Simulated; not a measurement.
System: zinc-blende HgSe. Method: r²SCAN (PAW).

Settings: plane-wave cutoff 560 eV, 10×10×10 k mesh, Fermi–Dirac smearing 0.01 eV, scalar-relativistic PAW data made under PBE.

The volume scan:

```csv
V (Å³/atom),E − E_lowest (meV/atom)
27.774,18.88
28.364,8.06
28.955,1.94
29.546,0.00
30.137,1.76
30.728,6.81
31.319,14.78
```

Q: What bulk modulus B0 and pressure derivative B′ does a third-order Birch–Murnaghan fit give?

A: V0 = 29.549 Å³/atom, B0 = 50.1 GPa, B′ = 5.0 (fit to the energies at full precision).

Measured, for comparison: bulk modulus 50 GPa (temperature not stated, no zero-point or thermal correction, our sources range from 48.5 to 51.6; as tabulated in Toher et al. (2017), arXiv:1611.05714); equilibrium volume per atom 28.16 Å³/atom (293 K, no zero-point or thermal correction; as tabulated in Cardona et al. (2009), arXiv:0908.2634). Computed (rounded) less measured: bulk modulus +0.2 % (inside the range of the sources held), equilibrium volume per atom +4.9 %.

Spin–orbit coupling is not included; it can open a gap where bands touch, and shift volumes and moduli.

Static lattice: no zero-point or thermal effects.
